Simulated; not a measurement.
# CH3+ (triplet): one geometry, many settings at distance C1–H2 = 1.448 Å

What do other methods and options give for CH3+ (triplet) at this geometry, and how long do they take?

Method: the settings change from run to run; program: unnamed code, Gaussian basis.

23 further runs of the same task are left out: 1 for a mislabelled method, 15 that didn't finish, 7 set aside as unsound or not needed.

## Step 1: What is computed

The geometry derives from a PBE0/def2-TZVP stationary point (not a proven minimum). One bond is set to the value named and the two fragments are kept rigid.

4 atoms, charge 1, spin multiplicity 3.

Atoms are counted from 1 here; the program's logs count them from 0.

Bond lengths: C1–H3 1.083 Å, C1–H4 1.170 Å. Angles: H3–C1–H4 144.3°.

## Step 2: CCSD(T) on ROHF/6-31G*

in.yaml reads:

```yaml
crystal:
  periodic: [false, false, false]
  atoms:
    - {symbol: C, position_ang: [0.000000, -0.010871, 0.069895]}
    - {symbol: H, position_ang: [0.000000, 0.834741, -1.105539]}
    - {symbol: H, position_ang: [0.000000, -0.010871, 1.152807]}
    - {symbol: H, position_ang: [0.000000, -0.694330, -0.880140]}
basis:
  gaussian: {orbitals: "6-31G*"}
total_charge: 1
magnetization: {spin_polarized: false, initial_magnetization: 2}
hamiltonian: {pseudopotentials: {relativity: scalar}}
correlation: {method: ccsd_t, electrons: valence}
scf: {lower_state_search: full}
output: {forces: true}
```

Launch:

```sh
dft run in.yaml --threads 1 --pin off --events-out ev --progress --plain --max-ram 2393MiB
```

The program printed:

```text
Functional definition: HF
  name "HF"
  cite "Fock, Z. Phys. 61, 126 (1930) doi:10.1007/BF01340294"
  parent pbe
  exchange = exact_x
  correlation = 0
238 factors; integrals over basis functions are off by at most 8.6e-4 eV
mean field evaluation 1: about -1062.5532 eV, gradient 1.5e1 eV
mean field evaluation 2: about -1062.5555 eV, gradient 1.5e1 eV
mean field evaluation 4: about -1063.3769 eV, gradient 1.1e0 eV
mean field evaluation 8: about -1063.3891 eV, gradient 6.1e-3 eV
mean field evaluation 16: about -1063.3861 eV, gradient 2.9e-1 eV
mean field evaluation 32: about -1063.3891 eV, gradient 9.3e-7 eV
mean field evaluation 64: about -1063.3891 eV, gradient 1.3e-6 eV
mean field -1063.38911203 eV, -39.0788290760 hartree, gradient 2.4e-6 eV, S^2 2.000000; 4 other end points of the search recorded, 0 dependent functions left out
1 core orbitals not correlated: weight in the atoms' cores, before any rotation towards them, 1.000 or more for the frozen orbitals, at most 0.000 for the correlated occupied ones
reference -1063.38911203 eV, -39.0788290760 hartree; 4, 2 occupied and 16, 18 virtual orbitals, 238 factors
second order -2.47092386 eV of doubles, -0.09534852 eV of singles
cycle   1  -2.97691381 eV  change   -4.1e-1 eV  update   4.5e-2
cycle   2  -3.13506528 eV  change   -1.6e-1 eV  update   1.9e-2
cycle   3  -3.14810080 eV  change   -1.3e-2 eV  update   6.5e-3
cycle   4  -3.14927873 eV  change   -1.2e-3 eV  update   2.6e-3
cycle   5  -3.14932596 eV  change   -4.7e-5 eV  update   1.1e-3
cycle   6  -3.14952641 eV  change   -2.0e-4 eV  update   5.2e-4
cycle   7  -3.14957718 eV  change   -5.1e-5 eV  update   2.1e-4
cycle   8  -3.14952691 eV  change    5.0e-5 eV  update   7.4e-5
cycle   9  -3.14952643 eV  change    4.8e-7 eV  update   2.1e-5
cycle  10  -3.14952660 eV  change   -1.7e-7 eV  update   5.3e-6
cycle  11  -3.14952575 eV  change    8.5e-7 eV  update   1.8e-6
perturbative correction -0.05525147 eV, -0.0020304539 hartree
the calculation of the forces begins
Total energy: -1066.59388925 eV, -39.1966024666 hartree
Relativity: scalar
Atom 0 at     0.000000    -0.010871     0.069895 Å, force    -0.000000     0.165632    -3.452343 eV/Å
Atom 1 at     0.000000     0.834741    -1.105539 Å, force    -0.000000    -0.925581     2.265512 eV/Å
Atom 2 at     0.000000    -0.010871     1.152807 Å, force     0.000000     0.448833     0.254356 eV/Å
Atom 3 at     0.000000    -0.694330    -0.880140 Å, force    -0.000000     0.311116     0.932475 eV/Å
Dipole moment:    -0.000000     0.104274    -0.348327 e Å
```

Run time: 0.42 s. Hardware: 1 thread of Arm Neoverse V1, shared host.

From the report: correlation -3.2048 eV; T1 0.023; largest double amplitude 0.05.

## Step 3: CISD/STO-3G

in.yaml: that of step 2 with these lines changed.

```diff
@@ -8,8 +8,6 @@
 basis:
-  gaussian: {orbitals: "6-31G*"}
+  gaussian: {orbitals: STO-3G}
 total_charge: 1
 magnetization: {spin_polarized: false, initial_magnetization: 2}
-hamiltonian: {pseudopotentials: {relativity: scalar}}
-correlation: {method: ccsd_t, electrons: valence}
-scf: {lower_state_search: full}
+correlation: {active_space: {ras: {orbitals: [3, 2, 3], electrons: 8, max_holes: 2, max_particles: 2}, fixed_orbitals: true}}
 output: {forces: true}
```

Same command.

The program printed:

```text
Functional definition: HF
  name "HF"
  cite "Fock, Z. Phys. 61, 126 (1930) doi:10.1007/BF01340294"
  parent pbe
  exchange = exact_x
  correlation = 0
98 factors; integrals over basis functions are off by at most 3.0e-5 eV
mean field evaluation 1: about -1050.1579 eV, gradient 7.4e0 eV
mean field evaluation 2: about -1050.1585 eV, gradient 7.4e0 eV
mean field evaluation 4: about -1050.4563 eV, gradient 5.0e-1 eV
mean field evaluation 8: about -1050.4604 eV, gradient 2.0e-4 eV
mean field -1050.46037818 eV, -38.6037068704 hartree, gradient 2.1e-6 eV, S^2 2.000000; 0 other end points of the search recorded, 0 dependent functions left out
reference -1050.46037818 eV, -38.6037068704 hartree; 5, 3 occupied and 3, 5 virtual orbitals, 98 factors
state -1052.07405389 eV, -38.6630083589 hartree
the calculation of the forces begins
Total energy: -1052.07405389 eV, -38.6630083589 hartree
Atom 0 at     0.000000    -0.010871     0.069895 Å, force    -0.000000     0.746761    -4.558400 eV/Å
Atom 1 at     0.000000     0.834741    -1.105539 Å, force     0.000000    -0.795606     2.474597 eV/Å
Atom 2 at     0.000000    -0.010871     1.152807 Å, force     0.000000     0.512640     1.847356 eV/Å
Atom 3 at     0.000000    -0.694330    -0.880140 Å, force     0.000000    -0.463795     0.236448 eV/Å
Dipole moment:    -0.000000     0.127252    -0.354833 e Å
```

It took 0.09 s on 1 thread of Arm Neoverse V1, shared host.

From the report: 518 determinants.

## Step 4: MRCISD+Q(2,6)/6-31G

in.yaml reads:

```yaml
crystal:
  periodic: [false, false, false]
  atoms:
    - {symbol: C, position_ang: [0.000000, -0.010871, 0.069895]}
    - {symbol: H, position_ang: [0.000000, 0.834741, -1.105539]}
    - {symbol: H, position_ang: [0.000000, -0.010871, 1.152807]}
    - {symbol: H, position_ang: [0.000000, -0.694330, -0.880140]}
basis:
  gaussian: {orbitals: 6-31G}
total_charge: 1
magnetization: {spin_polarized: false, initial_magnetization: 2}
correlation: {method: fic_mrcisd_q, electrons: outside_noble_gas, active_space: {window: {electrons: 2, orbitals: 6}}}
accuracy: high
```

The command is unchanged.

The program printed:

```text
Functional definition: HF
  name "HF"
  cite "Fock, Z. Phys. 61, 126 (1930) doi:10.1007/BF01340294"
  parent pbe
  exchange = exact_x
  correlation = 0
348 factors; integrals over basis functions are off by at most 3.3e-9 eV
mean field evaluation 1: about -1061.9210 eV, gradient 1.4e1 eV
mean field evaluation 2: about -1061.9213 eV, gradient 1.4e1 eV
mean field evaluation 4: about -1062.6782 eV, gradient 9.4e-1 eV
mean field evaluation 8: about -1062.6894 eV, gradient 5.5e-3 eV
mean field -1062.68936255 eV, -39.0531137569 hartree, gradient 1.5e-8 eV, S^2 2.000000; 0 other end points of the search recorded, 0 dependent functions left out
reference -1062.68936255 eV, -39.0531137569 hartree; 5, 3 occupied and 10, 12 virtual orbitals, 348 factors
state -1062.78763875 eV, -39.0567253407 hartree
contracted CI cycle   1: correlation 0.00000000 eV, 0.0000000000 hartree, residual 1.06e1 eV
contracted CI cycle   2: correlation -1.94620521 eV, -0.0715217222 hartree, residual 2.32e0 eV
contracted CI cycle   3: correlation -2.07429703 eV, -0.0762290097 hartree, residual 6.75e-1 eV
contracted CI cycle   4: correlation -2.08373932 eV, -0.0765760077 hartree, residual 1.92e-1 eV
contracted CI cycle   5: correlation -2.08476784 eV, -0.0766138051 hartree, residual 7.65e-2 eV
contracted CI cycle   6: correlation -2.08491795 eV, -0.0766193216 hartree, residual 2.48e-2 eV
contracted CI cycle   7: correlation -2.08493303 eV, -0.0766198756 hartree, residual 9.08e-3 eV
contracted CI cycle   8: correlation -2.08493546 eV, -0.0766199650 hartree, residual 3.97e-3 eV
contracted CI cycle   9: correlation -2.08493588 eV, -0.0766199803 hartree, residual 1.43e-3 eV
contracted CI cycle  10: correlation -2.08493592 eV, -0.0766199820 hartree, residual 4.54e-4 eV
contracted CI cycle  11: correlation -2.08493593 eV, -0.0766199822 hartree, residual 1.50e-4 eV
contracted CI cycle  12: correlation -2.08493593 eV, -0.0766199822 hartree, residual 4.72e-5 eV
contracted CI cycle  13: correlation -2.08493593 eV, -0.0766199822 hartree, residual 1.48e-5 eV
contracted CI cycle  14: correlation -2.08493593 eV, -0.0766199822 hartree, residual 4.06e-6 eV
contracted CI cycle  15: correlation -2.08493593 eV, -0.0766199822 hartree, residual 1.10e-6 eV
state -1062.78763875 eV, -39.0567253407 hartree; corrected -1064.97607779 eV, -39.1371489920 hartree
WARN: 2 active orbitals are nearly empty or full. The corrections depend on them more than the energy does, and are more stable in an active space without them
Total energy: -1064.97607779 eV, -39.1371489920 hartree
```

It took 0.69 s on 1 thread of Arm Neoverse V1, shared host.

From the report: 16 determinants; active occupations 1.00, 1.00, 0.00, 0.00, 0.00, 0.00. 

## Step 5: CASSCF(2,4)/cc-pVDZ

in.yaml: that of step 4 with these lines changed.

```diff
@@ -8,6 +8,5 @@
 basis:
-  gaussian: {orbitals: 6-31G}
+  gaussian: {orbitals: cc-pVDZ}
 total_charge: 1
 magnetization: {spin_polarized: false, initial_magnetization: 2}
-correlation: {method: fic_mrcisd_q, electrons: outside_noble_gas, active_space: {window: {electrons: 2, orbitals: 6}}}
-accuracy: high
+correlation: {active_space: {window: {electrons: 2, orbitals: 4}, states: [{multiplicity: 3, weights: [1, 1]}]}}
```

The command is unchanged.

The program printed:

```text
Functional definition: HF
  name "HF"
  cite "Fock, Z. Phys. 61, 126 (1930) doi:10.1007/BF01340294"
  parent pbe
  exchange = exact_x
  correlation = 0
514 factors; integrals over basis functions are off by at most 2.3e-7 eV
mean field evaluation 1: about -1062.4733 eV, gradient 1.5e1 eV
mean field evaluation 2: about -1062.4734 eV, gradient 1.5e1 eV
mean field evaluation 4: about -1063.3643 eV, gradient 1.1e0 eV
mean field evaluation 8: about -1063.3782 eV, gradient 2.2e-3 eV
mean field -1063.37815633 eV, -39.0784264614 hartree, gradient 2.2e-6 eV, S^2 2.000000; 0 other end points of the search recorded, 0 dependent functions left out
reference -1063.37815633 eV, -39.0784264614 hartree; 5, 3 occupied and 24, 26 virtual orbitals, 514 factors
state -1063.21391923 eV, -39.0723908594 hartree
state -1059.33998948 eV, -38.9300265668 hartree
Total energy: -1061.27695435 eV, -39.0012087131 hartree
```

Run time: 0.21 s. Hardware: 1 thread of Arm Neoverse V1, shared host.

From the report: 16 determinants; active occupations (of the averaged states) 1.00, 0.50, 0.50, 0.00.

## Step 6: NEVPT4(SD)(6,5)/6-31G*

in.yaml: that of step 5 with these lines changed.

```diff
@@ -8,5 +8,8 @@
 basis:
-  gaussian: {orbitals: cc-pVDZ}
+  gaussian: {orbitals: "6-31G*"}
 total_charge: 1
 magnetization: {spin_polarized: false, initial_magnetization: 2}
-correlation: {active_space: {window: {electrons: 2, orbitals: 4}, states: [{multiplicity: 3, weights: [1, 1]}]}}
+hamiltonian: {pseudopotentials: {relativity: none}}
+correlation: {method: fic_nevpt4_sd, electrons: valence, active_space: {window: {electrons: 6, orbitals: 5}, states: [{multiplicity: 3, weights: [1, 1]}]}}
+accuracy: high
+scf: {lower_state_search: off}
```

Same command.

The program printed:

```text
Functional definition: HF
  name "HF"
  cite "Fock, Z. Phys. 61, 126 (1930) doi:10.1007/BF01340294"
  parent pbe
  exchange = exact_x
  correlation = 0
these checks for a lower state are left out or cut short: stability, starts, cluster_reference, orbital_swaps, neighbouring_geometries, increment
420 factors; integrals over basis functions are off by at most 2.8e-9 eV
mean field evaluation 1: about -1062.1699 eV, gradient 1.5e1 eV
mean field evaluation 2: about -1062.1721 eV, gradient 1.5e1 eV
mean field evaluation 4: about -1062.9931 eV, gradient 1.1e0 eV
mean field evaluation 8: about -1063.0053 eV, gradient 6.0e-3 eV
mean field -1063.00527534 eV, -39.0647233379 hartree, gradient 3.1e-8 eV, S^2 2.000000; 0 other end points of the search recorded, 0 dependent functions left out
reference -1063.00527534 eV, -39.0647233379 hartree; 5, 3 occupied and 16, 18 virtual orbitals, 420 factors
state -1063.33806823 eV, -39.0769532512 hartree
state -1059.41352599 eV, -38.9327289837 hartree
state -1063.33806823 eV, -39.0769532512 hartree; corrected -1066.12932844 eV, -39.1795301719 hartree
state -1059.41352599 eV, -38.9327289837 hartree; corrected -1061.84570948 eV, -39.0221100785 hartree
Total energy: -1063.98751896 eV, -39.1008201252 hartree
Checks for a lower state left out: stability, starts, cluster_reference, orbital_swaps, neighbouring_geometries, increment
```

Run time: 0.39 s. Hardware: 1 thread of Arm Neoverse V1, shared host.

From the report: 48 determinants; active occupations (of the averaged states) 1.99, 1.97, 1.01, 0.51, 0.51.

(Continued in part 2 of 2.)
